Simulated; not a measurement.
# NaO+ (singlet): one geometry, many settings at distance O1–Na2 = 4.004 Å

What do other methods and options give for NaO+ (singlet) at this geometry, and how long do they take?

Method: the settings change from run to run; program: unnamed code, Gaussian basis.

69 further runs of the same task are left out: 45 for a known fault of the program, 18 that didn't finish, 6 set aside as unsound or not needed. Runs told in other sessions of the task aren't counted.

## Step 1: The geometry

The geometry derives from a PBE0/def2-TZVP stationary point (not a proven minimum). One bond is set to the value named and the two fragments are kept rigid.

2 atoms, charge 1, spin multiplicity 1.

Atoms are counted from 1 here; the program's logs count them from 0.

No contacts short enough for the rule that draws bonds.

## Step 2: CASSCF(2,2)/cc-pVDZ

File in.yaml:

```yaml
crystal:
  periodic: [false, false, false]
  atoms:
    - {symbol: O, position_ang: [0.000000, 0.000000, 0.000000]}
    - {symbol: Na, position_ang: [0.000000, 0.000000, 4.004000]}
basis:
  gaussian: {orbitals: cc-pVDZ}
total_charge: 1
correlation: {active_space: {window: {electrons: 2, orbitals: 2}}}
scf: {lower_state_search: full}
```

Run with:

```sh
> dft run in.yaml --threads 1 --pin off --events-out ev --progress --plain --max-ram 2393MiB
```

Standard output:

```text
Functional definition: HF
  name "HF"
  cite "Fock, Z. Phys. 61, 126 (1930) doi:10.1007/BF01340294"
  parent pbe
  exchange = exact_x
  correlation = 0
294 factors; integrals over basis functions are off by at most 8.6e-4 eV
mean field evaluation 1: about -6429.7383 eV, gradient 2.7e1 eV
mean field evaluation 2: about -6429.7386 eV, gradient 2.7e1 eV
mean field evaluation 4: about -6431.1490 eV, gradient 2.5e-1 eV
mean field evaluation 8: about -6431.1490 eV, gradient 3.8e-4 eV
mean field evaluation 16: about -6431.1490 eV, gradient 2.0e-3 eV
mean field evaluation 32: about -6430.9821 eV, gradient 3.6e-1 eV
mean field evaluation 64: about -6430.9659 eV, gradient 1.5e-6 eV
mean field -6431.14904371 eV, -236.3403681668 hartree, gradient 8.4e-7 eV, S^2 0.000000; 9 other end points of the search recorded, 0 dependent functions left out
reference -6431.14904371 eV, -236.3403681668 hartree; 9, 9 occupied and 23, 23 virtual orbitals, 294 factors
state -6432.24612183 eV, -236.3806850444 hartree
the orbitals are reached from those of the next higher spin: the first search ends at -6431.70459495 eV, -236.3607842985 hartree
Total energy: -6432.24612183 eV, -236.3806850444 hartree
```

Run time: 1.1 s. Hardware: 1 thread of Arm Neoverse V1, shared host.

From the report: 4 determinants; active occupations 1.00, 1.00.

## Step 3: NEVPT2(2,9)/6-31G*

File in.yaml:

```yaml
crystal:
  periodic: [false, false, false]
  atoms:
    - {symbol: O, position_ang: [0.000000, 0.000000, 0.000000]}
    - {symbol: Na, position_ang: [0.000000, 0.000000, 4.004000]}
basis:
  gaussian: {orbitals: "6-31G*"}
total_charge: 1
correlation: {method: sc_nevpt2, electrons: valence, active_space: {window: {electrons: 2, orbitals: 9}, states: [{multiplicity: 1, weights: [1, 1, 1]}], root: 0}}
accuracy: high
```

Same command.

Standard output:

```text
Functional definition: HF
  name "HF"
  cite "Fock, Z. Phys. 61, 126 (1930) doi:10.1007/BF01340294"
  parent pbe
  exchange = exact_x
  correlation = 0
492 factors; integrals over basis functions are off by at most 2.5e-9 eV
mean field evaluation 1: about -6429.1684 eV, gradient 2.8e1 eV
mean field evaluation 2: about -6429.1665 eV, gradient 2.8e1 eV
mean field evaluation 4: about -6430.5769 eV, gradient 2.6e-1 eV
mean field evaluation 8: about -6430.5755 eV, gradient 2.7e-4 eV
mean field evaluation 16: about -6430.5749 eV, gradient 3.5e-1 eV
mean field evaluation 32: about -6430.4163 eV, gradient 3.4e-1 eV
mean field evaluation 64: about -6430.4010 eV, gradient 1.6e-3 eV
mean field -6430.57550944 eV, -236.3192911713 hartree, gradient 1.3e-8 eV, S^2 0.000000; 9 other end points of the search recorded, 0 dependent functions left out; unrestricted orbitals would lower it
reference -6430.57550944 eV, -236.3192911713 hartree; 9, 9 occupied and 25, 25 virtual orbitals, 492 factors
state -6431.98045777 eV, -236.3709220702 hartree
state -6431.98045777 eV, -236.3709220702 hartree
state -6430.13716831 eV, -236.3031824318 hartree
state -6431.98045777 eV, -236.3709220702 hartree; corrected -6434.64564551 eV, -236.4688659132 hartree
state -6431.98045777 eV, -236.3709220702 hartree; corrected -6434.64564551 eV, -236.4688659132 hartree
state -6430.13716831 eV, -236.3031824318 hartree; corrected -6432.60785707 eV, -236.3939785692 hartree
Total energy: -6434.64564551 eV, -236.4688659132 hartree
```

It took 3.4 s on 1 thread of Arm Neoverse V1, shared host.

From the report: 22 determinants; active occupations (of the averaged states) 0.99, 0.99, 0.00, 0.00, 0.00, 0.00, 0.00, 0.00, 0.00.

## Step 4: NEVPT2(2,2)/6-31++G**

File in.yaml:

```yaml
crystal:
  periodic: [false, false, false]
  atoms:
    - {symbol: O, position_ang: [0.000000, 0.000000, 0.000000]}
    - {symbol: Na, position_ang: [0.000000, 0.000000, 4.004000]}
basis:
  gaussian: {orbitals: "6-31++G**"}
total_charge: 1
correlation: {method: sc_nevpt2, electrons: outside_noble_gas, active_space: {window: {electrons: 2, orbitals: 2}}}
output: {forces: true}
```

Launched as before.

Standard output:

```text
Functional definition: HF
  name "HF"
  cite "Fock, Z. Phys. 61, 126 (1930) doi:10.1007/BF01340294"
  parent pbe
  exchange = exact_x
  correlation = 0
356 factors; integrals over basis functions are off by at most 3.4e-4 eV
mean field evaluation 1: about -6429.0837 eV, gradient 2.9e1 eV
mean field evaluation 2: about -6429.0848 eV, gradient 2.9e1 eV
mean field evaluation 4: about -6430.6548 eV, gradient 2.8e-1 eV
mean field evaluation 8: about -6430.6530 eV, gradient 2.7e-5 eV
mean field evaluation 16: about -6430.6544 eV, gradient 1.4e-1 eV
mean field evaluation 32: about -6430.5036 eV, gradient 3.4e-1 eV
mean field evaluation 64: about -6430.4893 eV, gradient 5.6e-7 eV
mean field -6430.65302111 eV, -236.3221396725 hartree, gradient 1.8e-6 eV, S^2 0.000000; 9 other end points of the search recorded, 0 dependent functions left out; unrestricted orbitals would lower it
reference -6430.65302111 eV, -236.3221396725 hartree; 9, 9 occupied and 33, 33 virtual orbitals, 356 factors
state -6431.73616219 eV, -236.3619443733 hartree
state -6431.73616219 eV, -236.3619443733 hartree; corrected -6434.69563068 eV, -236.4707028343 hartree
state -6431.19850656 eV, -236.3421858931 hartree
state -6431.19850656 eV, -236.3421858931 hartree; corrected -6433.94193402 eV, -236.4430049927 hartree
state -6431.73616219 eV, -236.3619443733 hartree; corrected -6434.69563068 eV, -236.4707028343 hartree
the orbitals are reached from a further start. From the first start the search ends at -6431.19821468 eV, -236.3421751666 hartree
the calculation of the forces begins
Total energy: -6434.69563068 eV, -236.4707028343 hartree
Atom 0 at     0.000000     0.000000     0.000000 Å, force     0.000000    -0.000000     0.073038 eV/Å
Atom 1 at     0.000000     0.000000     4.004000 Å, force    -0.000000     0.000000    -0.073038 eV/Å
Dipole moment:     0.000000    -0.000000     1.647724 e Å
```

It took 1.4 s on 1 thread of Arm Neoverse V1, shared host.

From the report: 2 determinants; active occupations 1.00, 1.00.

## Step 5: BCCD(T) on RHF/def2-mTZVP

File in.yaml:

```yaml
crystal:
  periodic: [false, false, false]
  atoms:
    - {symbol: O, position_ang: [0.000000, 0.000000, 0.000000]}
    - {symbol: Na, position_ang: [0.000000, 0.000000, 4.004000]}
basis:
  gaussian: {orbitals: def2-mTZVP}
total_charge: 1
magnetization: {spin_polarized: false}
correlation: {method: bccd_t, electrons: outside_noble_gas}
scf: {omitted_lower_state_checks: [cluster_reference]}
output: {forces: true}
```

Same command.

Standard output:

```text
Functional definition: HF
  name "HF"
  cite "Fock, Z. Phys. 61, 126 (1930) doi:10.1007/BF01340294"
  parent pbe
  exchange = exact_x
  correlation = 0
these checks for a lower state are left out or cut short: cluster_reference
370 factors; integrals over basis functions are off by at most 2.0e-4 eV
mean field evaluation 1: about -6430.0789 eV, gradient 3.1e1 eV
mean field evaluation 2: about -6430.0803 eV, gradient 3.1e1 eV
mean field evaluation 4: about -6431.6844 eV, gradient 4.1e-1 eV
mean field evaluation 8: about -6431.6844 eV, gradient 2.0e-5 eV
mean field evaluation 16: about -6431.6844 eV, gradient 5.0e-5 eV
mean field evaluation 32: about -6431.6037 eV, gradient 9.1e-1 eV
mean field -6431.68443855 eV, -236.3600435645 hartree, gradient 9.8e-6 eV, S^2 0.000000; 8 other end points of the search recorded, 0 dependent functions left out; unrestricted orbitals would lower it
6 core orbitals not correlated: weight in the atoms' cores, before any rotation towards them, 1.000 or more for the frozen orbitals, at most 0.000 for the correlated occupied ones
reference -6431.68443855 eV, -236.3600435645 hartree; 3, 3 occupied and 29, 29 virtual orbitals, 370 factors
second order -3.57632116 eV of doubles, -0.00000000 eV of singles
cycle   1  -4.00957049 eV  change   -4.3e-1 eV  update   5.1e-2
cycle   2  -4.19947374 eV  change   -1.9e-1 eV  update   3.1e-2
cycle   3  -4.28301678 eV  change   -8.4e-2 eV  update   2.3e-2
cycle   4  -4.37297782 eV  change   -9.0e-2 eV  update   1.9e-2
cycle   5  -4.46004046 eV  change   -8.7e-2 eV  update   1.1e-2
cycle   6  -4.47792235 eV  change   -1.8e-2 eV  update   3.4e-3
cycle   7  -4.47832333 eV  change   -4.0e-4 eV  update   1.1e-3
cycle   8  -4.47886783 eV  change   -5.4e-4 eV  update   7.4e-4
cycle   9  -4.47925286 eV  change   -3.9e-4 eV  update   6.5e-4
cycle  10  -4.47887779 eV  change    3.8e-4 eV  update   5.8e-4
cycle  11  -4.47906880 eV  change   -1.9e-4 eV  update   4.5e-4
cycle  12  -4.47943451 eV  change   -3.7e-4 eV  update   2.0e-4
cycle  13  -4.47946564 eV  change   -3.1e-5 eV  update   7.5e-5
cycle  14  -4.47951186 eV  change   -4.6e-5 eV  update   2.8e-5
cycle  15  -4.47950939 eV  change    2.5e-6 eV  update   7.6e-6
cycle  16  -4.47950801 eV  change    1.4e-6 eV  update   3.4e-6
cycle  17  -4.47950805 eV  change   -3.9e-8 eV  update   1.7e-6
cycle  18  -4.47950971 eV  change   -1.7e-6 eV  update   9.3e-7
cycle  19  -4.47951229 eV  change   -2.6e-6 eV  update   5.3e-7
cycle  20  -4.47951433 eV  change   -2.0e-6 eV  update   3.6e-7
cycle  21  -4.47951526 eV  change   -9.3e-7 eV  update   1.5e-7
cycle  22  -4.47951500 eV  change    2.6e-7 eV  update   6.1e-8
perturbative correction -0.22978710 eV, -0.0084445201 hartree
the calculation of the forces begins
Total energy: -6436.39374065 eV, -236.5331072246 hartree
Atom 0 at     0.000000     0.000000     0.000000 Å, force    -0.000000    -0.000000     0.059221 eV/Å
Atom 1 at     0.000000     0.000000     4.004000 Å, force     0.000000     0.000000    -0.059221 eV/Å
Dipole moment:     0.000000    -0.000000     1.632089 e Å
Checks for a lower state left out: cluster_reference
```

Run time: 1.8 s. Hardware: 1 thread of Arm Neoverse V1, shared host.

From the report: correlation -4.7093 eV; largest double amplitude 0.27.

## Step 6: CCSD on UHF/def2-SVP

File in.yaml:

```yaml
crystal:
  periodic: [false, false, false]
  atoms:
    - {symbol: O, position_ang: [0.000000, 0.000000, 0.000000]}
    - {symbol: Na, position_ang: [0.000000, 0.000000, 4.004000]}
basis:
  gaussian: {orbitals: def2-SVP}
total_charge: 1
magnetization: {spin_polarized: true, initial_magnetization: 0}
correlation: {method: ccsd, electrons: valence}
```

Same command.

Standard output:

```text
Functional definition: HF
  name "HF"
  cite "Fock, Z. Phys. 61, 126 (1930) doi:10.1007/BF01340294"
  parent pbe
  exchange = exact_x
  correlation = 0
261 factors; integrals over basis functions are off by at most 9.8e-4 eV
mean field evaluation 1: about -6426.1705 eV, gradient 1.9e1 eV
mean field evaluation 2: about -6426.2343 eV, gradient 1.8e1 eV
mean field evaluation 4: about -6427.5717 eV, gradient 2.2e-1 eV
mean field evaluation 8: about -6427.5878 eV, gradient 1.1e-5 eV
mean field evaluation 16: about -6427.9904 eV, gradient 2.5e0 eV
mean field evaluation 32: about -6429.9197 eV, gradient 1.5e0 eV
mean field evaluation 64: about -6427.5878 eV, gradient 1.2e-5 eV
mean field evaluation 96: about -6429.9354 eV, gradient 2.1e-6 eV
mean field evaluation 128: about -6428.4709 eV, gradient 1.5e1 eV
mean field evaluation 160: about -6428.4709 eV, gradient 1.5e1 eV
mean field evaluation 192: about -6429.9354 eV, gradient 1.5e-6 eV
mean field evaluation 224: about -6430.0401 eV, gradient 2.3e-6 eV
mean field evaluation 256: about -6429.9069 eV, gradient 1.8e0 eV
mean field evaluation 288: about -6421.7604 eV, gradient 2.8e-1 eV
mean field evaluation 320: about -6428.5066 eV, gradient 2.0e1 eV
mean field evaluation 352: about -6427.4559 eV, gradient 5.5e0 eV
mean field evaluation 384: about -6429.9354 eV, gradient 3.8e-4 eV
mean field evaluation 416: about -6427.5878 eV, gradient 5.3e-4 eV
mean field evaluation 448: about -6412.0665 eV, gradient 2.3e1 eV
mean field evaluation 480: about -6427.3760 eV, gradient 1.9e0 eV
mean field evaluation 512: about -6429.9249 eV, gradient 2.7e-1 eV
mean field -6430.04007140 eV, -236.2996141864 hartree, gradient 2.0e-6 eV, S^2 1.005236; 16 other end points of the search recorded, 0 dependent functions left out
determinant -6430.04007140 eV, -236.2996141864 hartree, with singles and doubles -6433.59791054 eV, -236.4303623630 hartree
determinant -6429.93543294 eV, -236.2957687939 hartree, with singles and doubles -6433.47962248 eV, -236.4260153572 hartree
determinant -6427.58782577 eV, -236.2094958215 hartree, with singles and doubles -6431.77269934 eV, -236.3632870886 hartree
determinant -6427.40757125 eV, -236.2028715900 hartree, with singles and doubles -6431.62052038 eV, -236.3576946149 hartree
determinant -6430.04007140 eV, -236.2996141864 hartree, with singles and doubles -6433.62341464 eV, -236.4312996216 hartree
determinant -6429.93543294 eV, -236.2957687939 hartree, with singles and doubles -6433.50075880 eV, -236.4267921026 hartree
2 core orbitals not correlated: weight in the atoms' cores, before any rotation towards them, 1.000 or more for the frozen orbitals, at most 0.000 for the correlated occupied ones
reference -6430.04007140 eV, -236.2996141864 hartree; 7, 7 occupied and 20, 20 virtual orbitals, 261 factors
second order -2.74228690 eV of doubles, -0.00000000 eV of singles
cycle   1  -3.58334448 eV  change   -1.2e-6 eV  update   2.0e-6
WARN: the results are in doubt because among natural orbitals full CI differs from the method by +1.958 eV
Total energy: -6433.62341589 eV, -236.4312996672 hartree
In doubt: among natural orbitals full CI differs from the method by +1.958 eV
```

Wall time 1.9 s (1 thread of Arm Neoverse V1, shared host).

From the report: ⟨S²⟩ of the determinant 1.005 (pure singlet: 0.00); correlation -3.5833 eV; T1 0.004; largest double amplitude 0.38. The determinant of CCSD (⟨S²⟩ 1.01) is far from a pure spin state, so its energy mixes those of several spin states; that is harmless only where they are near-degenerate. Mind the lines of doubt at the end of the log.

## Step 7: CCSDT(Q)/B on RHF/cc-pVDZ

File in.yaml:

```yaml
crystal:
  periodic: [false, false, false]
  atoms:
    - {symbol: O, position_ang: [0.000000, 0.000000, 0.000000]}
    - {symbol: Na, position_ang: [0.000000, 0.000000, 4.004000]}
basis:
  gaussian: {orbitals: cc-pVDZ, fitting: {mean_field: def2-universal-jkfit}}
total_charge: 1
magnetization: {spin_polarized: false}
correlation: {method: ccsdt_q_b, electrons: outside_noble_gas}
```

Launched as before.

Standard output:

```text
Functional definition: HF
  name "HF"
  cite "Fock, Z. Phys. 61, 126 (1930) doi:10.1007/BF01340294"
  parent pbe
  exchange = exact_x
  correlation = 0
189 factors; integrals over basis functions are off by at most 2.0e-1 eV
mean field evaluation 1: about -6429.7370 eV, gradient 2.7e1 eV
mean field evaluation 2: about -6431.0426 eV, gradient 7.7e0 eV
mean field evaluation 4: about -6431.1487 eV, gradient 2.5e-1 eV
mean field evaluation 8: about -6429.7376 eV, gradient 2.7e1 eV
mean field evaluation 16: about -6424.6491 eV, gradient 3.7e1 eV
mean field evaluation 32: about -6431.1490 eV, gradient 2.2e-2 eV
mean field evaluation 64: about -6431.0426 eV, gradient 7.7e0 eV
mean field -6431.14898194 eV, -236.3403658970 hartree, gradient 1.9e-6 eV, S^2 0.000000; 9 other end points of the search recorded, 0 dependent functions left out; unrestricted orbitals would lower it
mean field evaluation 96: about -6433.5922 eV, gradient 6.1e-2 eV
determinant -6431.14898194 eV, -236.3403658970 hartree, with singles and doubles -6435.33536390 eV, -236.4942125962 hartree
determinant -6430.96579668 eV, -236.3336339630 hartree, with singles and doubles -6435.17973579 eV, -236.4884933688 hartree
determinant -6431.14898194 eV, -236.3403658970 hartree, with singles and doubles -6435.34243800 eV, -236.4944725647 hartree
determinant -6430.96579668 eV, -236.3336339630 hartree, with singles and doubles -6435.18743356 eV, -236.4887762567 hartree
unrestricted determinant -6433.59293466 eV, -236.4301795029 hartree, S^2 1.0052
6 core orbitals not correlated: weight in the atoms' cores, before any rotation towards them, 1.000 or more for the frozen orbitals, at most 0.000 for the correlated occupied ones
reference -6431.14898194 eV, -236.3403658970 hartree; 3, 3 occupied and 23, 23 virtual orbitals, 189 factors
second order -3.25745846 eV of doubles, -0.00000000 eV of singles
cycle   1  -3.70483799 eV  change   -4.5e-1 eV  update   4.9e-2
cycle   2  -3.94694680 eV  change   -2.4e-1 eV  update   3.3e-2
cycle   3  -4.03057260 eV  change   -8.4e-2 eV  update   2.7e-2
cycle   4  -4.11213173 eV  change   -8.2e-2 eV  update   2.4e-2
cycle   5  -4.28021077 eV  change   -1.7e-1 eV  update   2.0e-2
cycle   6  -4.45723236 eV  change   -1.8e-1 eV  update   1.2e-2
cycle   7  -4.44649802 eV  change    1.1e-2 eV  update   5.6e-3
cycle   8  -4.44951373 eV  change   -3.0e-3 eV  update   2.6e-3
cycle   9  -4.45349795 eV  change   -4.0e-3 eV  update   2.0e-3
cycle  10  -4.45266544 eV  change    8.3e-4 eV  update   1.9e-3
cycle  11  -4.45201732 eV  change    6.5e-4 eV  update   1.9e-3
cycle  12  -4.45301621 eV  change   -1.0e-3 eV  update   1.9e-3
cycle  13  -4.45386042 eV  change   -8.4e-4 eV  update   1.9e-3
cycle  14  -4.45831761 eV  change   -4.5e-3 eV  update   2.3e-3
cycle  15  -4.48675229 eV  change   -2.8e-2 eV  update   2.9e-3
cycle  16  -4.51926432 eV  change   -3.3e-2 eV  update   1.1e-2
cycle  17  -4.53756778 eV  change   -1.8e-2 eV  update   9.5e-3
cycle  18  -4.53973568 eV  change   -2.2e-3 eV  update   2.1e-2
cycle  19  -4.53885077 eV  change    8.8e-4 eV  update   4.1e-3
cycle  20  -4.53800686 eV  change    8.4e-4 eV  update   3.1e-3
cycle  21  -4.53982163 eV  change   -1.8e-3 eV  update   3.9e-3
cycle  22  -4.53814299 eV  change    1.7e-3 eV  update   1.8e-3
cycle  23  -4.53898430 eV  change   -8.4e-4 eV  update   1.5e-3
cycle  24  -4.53893078 eV  change    5.4e-5 eV  update   2.6e-4
cycle  25  -4.53895096 eV  change   -2.0e-5 eV  update   3.0e-4
cycle  26  -4.53889297 eV  change    5.8e-5 eV  update   3.3e-5
cycle  27  -4.53890507 eV  change   -1.2e-5 eV  update   5.4e-5
cycle  28  -4.53890515 eV  change   -8.7e-8 eV  update   2.0e-5
cycle  29  -4.53890475 eV  change    4.0e-7 eV  update   2.0e-5
cycle  30  -4.53890646 eV  change   -1.7e-6 eV  update   6.6e-6
cycle  31  -4.53890692 eV  change   -4.6e-7 eV  update   6.9e-6
cycle  32  -4.53890753 eV  change   -6.1e-7 eV  update   1.0e-5
cycle  33  -4.53890768 eV  change   -1.4e-7 eV  update   3.8e-6
cycle  34  -4.53890835 eV  change   -6.8e-7 eV  update   5.3e-6
cycle  35  -4.53890853 eV  change   -1.8e-7 eV  update   2.8e-6
cycle  36  -4.53890842 eV  change    1.1e-7 eV  update   1.9e-6
cycle  37  -4.53890839 eV  change    2.6e-8 eV  update   4.6e-7
cycle  38  -4.53890839 eV  change    6.7e-9 eV  update   7.1e-7
cycle   1  -4.53890837 eV  update   4.6e-7
cycle   2  -4.53890840 eV  change   -2.3e-8 eV  update   5.6e-7
perturbative correction -0.00767540 eV, -0.0002820657 hartree
WARN: these amplitudes may be one of several solutions (largest doubles amplitude 0.82, level shift 0.00 eV)
Total energy: -6435.69556574 eV, -236.5074497698 hartree
```

Run time: 1.6 s. Hardware: 1 thread of Arm Neoverse V1, shared host.

From the report: correlation -4.5466 eV; T1 0.006; largest double amplitude 0.82. The report flags that the cluster equations may have other roots.

(Part 1 of 2 ends here.)
